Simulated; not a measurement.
Cu₃Au (Cu3Au type): measured values beside static-lattice DFT from the program (plane waves, PAW), each functional on its own relaxed cell.

Basis and source of the measured values:
- a, V: temperature not stated; as given in Niraj K. Nepal, Santosh Adhikari, Jefferson E. Bates et al., Physical review. B. (2019), arXiv:1905.09348
- ΔH_f: room temperature; 320 K; as given in Niraj K. Nepal, Santosh Adhikari, Jefferson E. Bates et al., Physical review. B. (2019), arXiv:1905.09348

```json
[
 {"quantity": "a (Å)", "measured": "3.750", "r²SCAN": "[?]"},
 {"quantity": "V (Å³/atom)", "measured": "13.18", "r²SCAN": "[?]"},
 {"quantity": "ΔH_f (eV/atom)", "measured": "-0.07", "r²SCAN": "[?]"}
]
```

Task: Fill in the missing entries.

Result: 
- a (Å), r²SCAN: 3.736
- V (Å³/atom), r²SCAN: 13.03
- ΔH_f (eV/atom), r²SCAN: -0.04

Where the basis is not the static lattice, differences also hold thermal and zero-point effects, which the calculations leave out.

The cell was relaxed under the symmetry of its start. Named crystals with no word on spin ran without spin polarisation. Spin–orbit coupling is left out wherever it is not named.

Potentials: the earlier of the program's two PAW sets. The files were generated under PBE; for other functionals the program regenerates the frozen cores, and for LDA and PBEsol the local potential too.

The program is a plane-wave DFT code.

Formation energies count from the lowest solids of the elements computed at the same level, not from gases.
